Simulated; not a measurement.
GaSb:
```
GaSb
1.0
    0.00000     3.10715     3.10715
    3.10715     0.00000     3.10715
    3.10715     3.10715     0.00000
Ga Sb
1 1
Direct
  0.00000   0.00000   0.00000
  0.25000   0.25000   0.25000
```

Relaxed with PBE. Special points in fractions of this cell's reciprocal vectors: Γ (0.000, 0.000, 0.000); X (0.500, 0.000, 0.500); U (0.625, 0.250, 0.625); K (0.375, 0.375, 0.750); L (0.500, 0.500, 0.500); W (0.500, 0.250, 0.750).

Task: List the band energies nearest the Fermi level at these points for PBE (plane waves, PAW).

Result: In eV from the Fermi level; about four levels below and three above (degenerate sets whole), none deeper than 8.9 eV; points with the same levels are listed once.

```
k                    below                above
-  -----------------------  -------------------
Γ  -0.30 -0.02 -0.02 -0.02       2.78 2.78 2.78
X        -6.60 -2.42 -2.42  0.95 1.33 8.40 8.40
U        -6.44 -3.39 -2.06       1.43 3.80 6.40
L        -6.15 -1.09 -1.09       0.30 3.75 3.75
W  -8.88 -6.49 -3.15 -2.93       3.50 4.30 4.30
```

Space group F-43m (zinc blende). Symmetry was held in the PBE relaxation. The measured gap is 0.84 eV (E0, Γ; static lattice; as given in arXiv:2302.06325), which this level misses. The Fermi level of a semimetal is unsure by some 0.05 eV on such meshes. Scalar-relativistic: spin–orbit coupling is off unless named, which matters more the heavier the elements.

Potentials: the earlier of the program's two PAW sets.
